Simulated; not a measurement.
# Al, first-principles data

Al:
```cif
data_Al4
_chemical_formula_sum 'Al4'
_space_group_name_H-M_alt 'Fm-3m'
_space_group_IT_number 225
_space_group_name_Hall '-F 4 2 3'
_cell_length_a 4.03959
_cell_length_b 4.03959
_cell_length_c 4.03959
_cell_angle_alpha 90.000
_cell_angle_beta 90.000
_cell_angle_gamma 90.000
loop_
_atom_site_label
_atom_site_type_symbol
_atom_site_symmetry_multiplicity
_atom_site_Wyckoff_symbol
_atom_site_fract_x
_atom_site_fract_y
_atom_site_fract_z
_atom_site_occupancy
Al1 Al 4 a 0.00000 0.00000 0.00000 1
```
(The calculation used a cell of 1 atom; values per cell refer to that cell.)

Space group Fm-3m (No. 225), fcc (Cu type); conventional cell a = b = c = 4.0396 Å, α = β = γ = 90.00°.

Method: PBE in a plane-wave PAW code. Structure relaxed to zero pressure with the same functional. Other levels are named where they apply.

**Cell and energy**

| Item | Result |
|---|---|
| Volume per atom | 16.48 Å³ |
| Density | 2.72 g/cm³ |

**Electronic structure**

| Quantity | Value |
|---|---|
| Electronic character | metallic (no gap) |
| Density of states at the Fermi level | 0.38 states/eV per atom (mean over ±0.08 eV) |

Measured values beside these (the calculation is for a static lattice, so differences also hold thermal and zero-point effects unless the basis says static lattice):

| quantity | measured | PBE | basis and source |
|---|---|---|---|
| a (Å) | 4.018 | 4.040 | static lattice; 0 K; static lattice: zero-point anharmonic expansion removed; as given in Daniel Mejia-Rodriguez, S. B. Trickey, Physical review. B. (2018), arXiv:1807.09216 |

The cell was relaxed with PBE under the symmetry of its start.

Potentials: the earlier of the program's two PAW sets.
